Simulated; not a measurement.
# PH− (quartet): wave-function methods side by side at distance P1–H2 = 1.400 Å, 6-31++G**, part 2 of 2

Gaussian basis; 6-31++G**, core rule «outside noble gas», up to 5 orbitals frozen. Earlier steps stand in the parts before.

## Step 8: CCSDT(Q) on UHF

The input, in.yaml:

```yaml
crystal:
  periodic: [false, false, false]
  atoms:
    - {symbol: P, position_ang: [0.000000, 0.000000, 0.000000]}
    - {symbol: H, position_ang: [0.000000, 0.000000, 1.400000]}
basis:
  gaussian: {orbitals: "6-31++G**"}
total_charge: -1
magnetization: {spin_polarized: true, initial_magnetization: 3}
correlation: {method: ccsdt_q, electrons: outside_noble_gas}
```

Run with:

```
> dft run in.yaml --threads 1 --pin off --events-out ev --progress --plain --max-ram 2393MiB
```

Log (excerpt; [...] marks lines left out):

```text
Functional definition: HF
  name "HF"
  cite "Fock, Z. Phys. 61, 126 (1930) doi:10.1007/BF01340294"
  parent pbe
[...]
426 factors; integrals over basis functions are off by at most 2.4e-7 eV
[...]
a density is far from that of the atoms, so the factors are made again for it
448 factors; integrals over basis functions are off by at most 5.2e-8 eV
[...]
mean field -9284.80743240 eV, -341.2103796721 hartree, gradient 5.4e-6 eV, S^2 3.769607; 11 other end points of the search recorded, 0 dependent functions left out
determinant -9284.80743240 eV, -341.2103796721 hartree, with singles and doubles -9287.60725341 eV, -341.3132711966 hartree
determinant -9283.76927950 eV, -341.1722282568 hartree, with singles and doubles -9286.52248681 eV, -341.2734067591 hartree
determinant -9283.71205564 eV, -341.1701253189 hartree, with singles and doubles -9286.39501615 eV, -341.2687222989 hartree
determinant -9283.39323239 eV, -341.1584087803 hartree, with singles and doubles -9286.13209724 eV, -341.2590602071 hartree
5 core orbitals not correlated: weight in the atoms' cores, before any rotation towards them, 1.000 or more for the frozen orbitals, at most 0.000 for the correlated occupied ones
reference -9284.80743240 eV, -341.2103796721 hartree; 5, 2 occupied and 19, 22 virtual orbitals, 448 factors
second order -2.22220858 eV of doubles, -0.00000000 eV of singles
cycle   1  -2.62299175 eV  change   -4.0e-1 eV  update   5.9e-2
[...]
cycle  15  -2.88224760 eV  change   -9.3e-8 eV  update   2.9e-7
perturbative correction -0.00205957 eV, -0.0000756877 hartree
Total energy: -9287.69173956 eV, -341.3163760052 hartree
```

It took 3 s on 1 thread of Arm Neoverse V2, shared host.

From the report: ⟨S²⟩ of the determinant 3.770 (pure quartet: 3.75); correlation -2.8843 eV; T1 0.037; largest double amplitude 0.07.

## Step 9: CASSCF and MRCISD+Q, 7 electrons in 5 orbitals

The input, in.yaml:

```yaml
crystal:
  periodic: [false, false, false]
  atoms:
    - {symbol: P, position_ang: [0.000000, 0.000000, 0.000000]}
    - {symbol: H, position_ang: [0.000000, 0.000000, 1.400000]}
basis:
  gaussian: {orbitals: "6-31++G**"}
total_charge: -1
magnetization: {spin_polarized: false, initial_magnetization: 3}
correlation: {method: fic_mrcisd_q, electrons: outside_noble_gas, active_space: {window: {electrons: 7, orbitals: 5}, shells: [{species: H, l: s, shell: 1}, {species: P, l: s, shell: 3}, {species: P, l: p, shell: 3}]}}
```

The command is unchanged.

Log (excerpt; [...] marks lines left out):

```text
Functional definition: HF
  name "HF"
  cite "Fock, Z. Phys. 61, 126 (1930) doi:10.1007/BF01340294"
  parent pbe
[...]
426 factors; integrals over basis functions are off by at most 2.4e-7 eV
[...]
a density is far from that of the atoms, so the factors are made again for it
448 factors; integrals over basis functions are off by at most 5.4e-8 eV
[...]
mean field -9284.64589468 eV, -341.2044432705 hartree, gradient 9.2e-6 eV, S^2 3.750000; 11 other end points of the search recorded, 0 dependent functions left out
reference -9284.64589468 eV, -341.2044432705 hartree; 10, 7 occupied and 19, 22 virtual orbitals, 448 factors
state -9284.64589468 eV, -341.2044432705 hartree
contracted CI cycle   1: correlation 0.00000000 eV, 0.0000000000 hartree, residual 1.26e1 eV
contracted CI cycle   2: correlation -2.74555392 eV, -0.1008972457 hartree, residual 2.09e0 eV
contracted CI cycle   3: correlation -2.84765187 eV, -0.1046492761 hartree, residual 5.17e-1 eV
contracted CI cycle   4: correlation -2.85395302 eV, -0.1048808391 hartree, residual 1.45e-1 eV
contracted CI cycle   5: correlation -2.85442897 eV, -0.1048983298 hartree, residual 3.56e-2 eV
contracted CI cycle   6: correlation -2.85445685 eV, -0.1048993543 hartree, residual 9.32e-3 eV
contracted CI cycle   7: correlation -2.85445857 eV, -0.1048994177 hartree, residual 2.50e-3 eV
contracted CI cycle   8: correlation -2.85445869 eV, -0.1048994222 hartree, residual 6.71e-4 eV
state -9284.64589468 eV, -341.2044432705 hartree; corrected -9287.68890373 eV, -341.3162717904 hartree
Total energy: -9287.68890373 eV, -341.3162717904 hartree
Checks for a lower state left out: starts, orbital_swaps
```

Wall time 0.78 s (1 thread of Arm Neoverse V2, shared host).

From the report: 3 determinants; active occupations 2.00, 2.00, 1.00, 1.00, 1.00.

## Step 10: CASSCF and NEVPT2, 7 electrons in 5 orbitals

The input, in.yaml:

```yaml
crystal:
  periodic: [false, false, false]
  atoms:
    - {symbol: P, position_ang: [0.000000, 0.000000, 0.000000]}
    - {symbol: H, position_ang: [0.000000, 0.000000, 1.400000]}
basis:
  gaussian: {orbitals: "6-31++G**"}
total_charge: -1
magnetization: {spin_polarized: false, initial_magnetization: 3}
correlation: {method: sc_nevpt2, electrons: outside_noble_gas, active_space: {window: {electrons: 7, orbitals: 5}, shells: [{species: H, l: s, shell: 1}, {species: P, l: s, shell: 3}, {species: P, l: p, shell: 3}]}}
```

The command is unchanged.

Log (excerpt; [...] marks lines left out):

```text
Functional definition: HF
  name "HF"
  cite "Fock, Z. Phys. 61, 126 (1930) doi:10.1007/BF01340294"
  parent pbe
[...]
426 factors; integrals over basis functions are off by at most 2.4e-7 eV
[...]
a density is far from that of the atoms, so the factors are made again for it
448 factors; integrals over basis functions are off by at most 5.4e-8 eV
[...]
mean field -9284.64589468 eV, -341.2044432705 hartree, gradient 9.2e-6 eV, S^2 3.750000; 11 other end points of the search recorded, 0 dependent functions left out
reference -9284.64589468 eV, -341.2044432705 hartree; 10, 7 occupied and 19, 22 virtual orbitals, 448 factors
state -9284.64589468 eV, -341.2044432705 hartree
state -9284.64589468 eV, -341.2044432705 hartree; corrected -9286.81785711 eV, -341.2842614174 hartree
Total energy: -9286.81785711 eV, -341.2842614174 hartree
Checks for a lower state left out: starts, orbital_swaps
```

Run time: 0.6 s. Hardware: 1 thread of Arm Neoverse V2, shared host.

From the report: 3 determinants; active occupations 2.00, 2.00, 1.00, 1.00, 1.00.

## Step 11: Full CI

The input, in.yaml:

```yaml
crystal:
  periodic: [false, false, false]
  atoms:
    - {symbol: P, position_ang: [0.000000, 0.000000, 0.000000]}
    - {symbol: H, position_ang: [0.000000, 0.000000, 1.400000]}
basis:
  gaussian: {orbitals: "6-31++G**"}
total_charge: -1
magnetization: {spin_polarized: false, initial_magnetization: 3}
correlation: {method: fci, electrons: outside_noble_gas}
```

Same command.

Log (excerpt; [...] marks lines left out):

```text
Functional definition: HF
  name "HF"
  cite "Fock, Z. Phys. 61, 126 (1930) doi:10.1007/BF01340294"
  parent pbe
[...]
426 factors; integrals over basis functions are off by at most 2.4e-7 eV
[...]
a density is far from that of the atoms, so the factors are made again for it
448 factors; integrals over basis functions are off by at most 5.4e-8 eV
[...]
mean field -9284.64589468 eV, -341.2044432705 hartree, gradient 9.2e-6 eV, S^2 3.750000; 11 other end points of the search recorded, 0 dependent functions left out
[...]
5 core orbitals not correlated: weight in the atoms' cores, before any rotation towards them, 1.000 or more for the frozen orbitals, at most 0.000 for the correlated occupied ones
reference -9284.64589468 eV, -341.2044432705 hartree; 5, 2 occupied and 19, 22 virtual orbitals, 448 factors
state -9287.69168922 eV, -341.3163741555 hartree
Total energy: -9287.69168922 eV, -341.3163741555 hartree
```

Run time: 40 s. Hardware: 1 thread of Arm Neoverse V2, shared host; peak memory 0.38 GiB.

From the report: 2,943,076 determinants, symmetry A2.

## Step 12: How many determinants matter

Natural occupations of the FCI state about the gap (report; correlated orbitals 1 to 10): 1.961, 1.940, 0.993, 0.993, 0.988, 0.037, 0.016, 0.010, 0.010, 0.008. The count of effectively unpaired electrons, Σ n²(2 − n)², is 3.03; a single determinant of this spin has 3.

## Step 13: All levels against the top one

The yardstick is full CI for this spin, exact in this basis with these frozen cores. Rows without a time come out of other runs: HF, MP2 and CCSD of CCSD(T), CCSDT of CCSDT(Q), CASSCF and MRCISD of the multireference runs. The times of RCCSD(T), UCCSD(T) include forces.

Differences are taken before rounding.

```csv
method,energy from the lowest RHF (kcal/mol),from FCI (kcal/mol),time
RHF,0.00,+70.24,
UHF,-3.73,+66.51,
RMP2,-55.38,+14.86,
UMP2,-54.97,+15.27,
CISD,-66.31,+3.93,1.1 s
RCCSD,-68.22,+2.02,
UCCSD,-68.29,+1.95,
RCCSD(T),-69.80,+0.44,1.5 s
UCCSD(T),-69.81,+0.43,1.5 s
BCCD(T),-69.82,+0.42,1.3 s
RCCSDT,-70.18,+0.06,
UCCSDT,-70.19,+0.05,
RCCSDT(Q),-70.23,+0.01,3.4 s
UCCSDT(Q),-70.24,0.00,3 s
CASSCF valence,0.00,+70.24,
NEVPT2 valence,-50.09,+20.15,0.6 s
MRCISD valence,-65.83,+4.41,
MRCISD+Q valence,-70.17,+0.06,0.78 s
FCI,-70.24,0,40 s
```

Among the levels timed on like hardware and quicker than the yardstick, those that no quicker one beats, quickest first: NEVPT2 valence (0.6 s, +20.15 kcal/mol); MRCISD+Q valence (0.78 s, +0.06 kcal/mol); UCCSDT(Q) (3 s, 0.00 kcal/mol).

## Step 14: Results

The summary covers parts 1 to 2.

```
                         quantity                                                                                value
         FCI below the RHF energy                                                                           -3.0458 eV
                    RMP2 from FCI                                                                      +14.86 kcal/mol
                    UMP2 from FCI                                                                      +15.27 kcal/mol
                   RCCSD from FCI                                                                       +2.02 kcal/mol
                RCCSD(T) from FCI                                                                       +0.44 kcal/mol
                UCCSD(T) from FCI                                                                       +0.43 kcal/mol
               RCCSDT(Q) from FCI                                                                       +0.01 kcal/mol
               UCCSDT(Q) from FCI                                                                        0.00 kcal/mol
          NEVPT2 valence from FCI                                                                      +20.15 kcal/mol
        MRCISD+Q valence from FCI                                                                       +0.06 kcal/mol
levels within 1 kcal/mol (43 meV)  RCCSD(T), UCCSD(T), BCCD(T), RCCSDT, UCCSDT, RCCSDT(Q), UCCSDT(Q), MRCISD+Q valence
                    T1 diagnostic                                                                                0.036
   effectively unpaired electrons                                                                                 3.03
```

In words: RCCSD(T) misses by +0.44 kcal/mol, 0.6 % of the correlation energy. One determinant dominates. Of the multireference levels listed MRCISD+Q valence comes nearest in total energy (+0.06 kcal/mol), which doesn't show that its space is the better one. These misses are within one basis, not against nature; the frozen cores of restricted and unrestricted runs differ, which can shift their rows. The highest orbital lies above zero: the basis alone holds the extra electron.

For cost: UCCSDT(Q) gets within 0.00 kcal/mol in 3 s, where FCI took 40 s; the quickest level in the cost chart, NEVPT2 valence, takes 0.6 s and misses by 20.15 kcal/mol.
